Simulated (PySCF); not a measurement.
# C2H2 (acetylene) at MP2/STO-3G

Aim: the vertical ionisation energy of C2H2 (acetylene) at MP2/STO-3G, from 2 runs. Input form: a Python script.

Program for the calculation: PySCF 2.14.0.

9 further runs of the same task are left out: 3 that didn't finish, 6 set aside as unsound or not needed.

**The experiment to reproduce.**

From NIST CCCBDB, for the gas: vertical ionisation energy 11.49 eV.

The results are compared with them further down.

**1. The system as given**

C2H2: 4 atoms, total charge 0, spin state singlet. SMILES: `C#C`. The shape is that of a PBE0-D4/def2-TZVP optimisation.

Bond lengths: C1–C2 1.197 Å, C1–H3 1.065 Å, C2–H4 1.065 Å. Angles: C1–C2–H4 180.0°, C2–C1–H3 180.0°.

**2. A single-point energy at MP2/STO-3G**

File input.py:

```python
# C#C
from pyscf import gto, scf, mp

system = gto.M(
    atom='''
C        0.155500      -0.542100       0.200400
C       -0.155500       0.542100      -0.200400
H        0.432200      -1.506500       0.556900
H       -0.432200       1.506500      -0.556900
''',
    basis='sto-3g',
    max_memory=1860,
    verbose=3,
    spin=0,
)

mf = scf.RHF(system)
mf.conv_tol = 1e-10
mf.kernel()
if not mf.converged:
    mf = mf.newton().run(mf.mo_coeff, mf.mo_occ)

pt = mp.MP2(mf, frozen=2).run()
etot = pt.e_tot
print('E(%s) = %.9f' % ('MP2', etot))
```

Started as:

```sh
OMP_NUM_THREADS=1 python input.py
```

The program printed:

```text
converged SCF energy = -75.8539485484929
E(RMP2) = -76.0025172471653  E_corr = -0.148568698672414
E(SCS-RMP2) = -76.0053904773224  E_corr = -0.151441928829514
E(MP2) = -76.002517247
```

It took 0.54 s on 1 thread of Arm Neoverse V2, shared host; peak memory 0.11 GiB.

**3. The doublet cation at the same level**

File run.py:

```python
from pyscf import gto, scf, mp

mol = gto.Mole()
mol.atom = '''
C      0.155500    -0.542100     0.200400
C     -0.155500     0.542100    -0.200400
H      0.432200    -1.506500     0.556900
H     -0.432200     1.506500    -0.556900
'''
mol.verbose = 3
mol.max_memory = 1860
mol.charge = 1
mol.basis = 'sto-3g'
mol.spin = 1
mol.build()

mf = scf.UHF(mol)
mf.conv_tol = 1e-10
mf.kernel()
if not mf.converged:
    mf = mf.newton().run(mf.mo_coeff, mf.mo_occ)

pt = mp.MP2(mf, frozen=2).run()
e_tot = pt.e_tot
print(f'total energy: {e_tot:.8f} hartree')
```

Started as:

```sh
OMP_NUM_THREADS=1 python run.py
```

The program printed:

```text
converged SCF energy = -75.5273935877772  <S^2> = 0.75277918  2S+1 = 2.0027772
E(UMP2) = -75.6286060078405  E_corr = -0.10121242006326
E(SCS-UMP2) = -75.6315475484457  E_corr = -0.104153960668501
total energy: -75.62860601 hartree
```

It took 0.54 s on 1 thread of Arm Neoverse V2, shared host; peak memory 0.11 GiB.

**4. Outcome**

At MP2/STO-3G, 2 core orbitals frozen:

| quantity | value |
| --- | --- |
| singlet C2H2: total energy | -76.00252 Eh |
| singlet C2H2: dipole moment (Hartree–Fock density) | 0.00 D |
| singlet C2H2: HOMO energy (Hartree–Fock orbitals) | -9.55 eV |
| singlet C2H2: LUMO energy (Hartree–Fock orbitals) | 10.84 eV |
| singlet C2H2: HOMO–LUMO gap (Hartree–Fock orbitals) | 20.39 eV |
| singlet C2H2: correlation energy (2 core orbitals frozen) | -148.6 mEh |
| doublet cation: total energy | -75.62861 Eh |
| doublet cation: HOMO energy (Hartree–Fock orbitals) (highest over α and β) | -20.76 eV |
| doublet cation: LUMO energy (Hartree–Fock orbitals) (lowest over α and β) | -8.23 eV |
| doublet cation: correlation energy (2 core orbitals frozen) | -101.2 mEh |
| doublet cation: ⟨S²⟩ of the reference determinant | 0.753 |
| vertical ionisation energy (to the doublet cation) | 10.175 eV |

Removing an electron at fixed nuclei costs 10.17 eV (235 kcal/mol). The measured vertical value is 11.49 eV (NIST CCCBDB): this level is 1.32 eV (11 %) too low. In a minimal basis such a difference can be off by several eV, whatever the method. Mulliken charges (singlet C2H2) of the mean-field density run from -0.11 on C1 to +0.11 on H3.
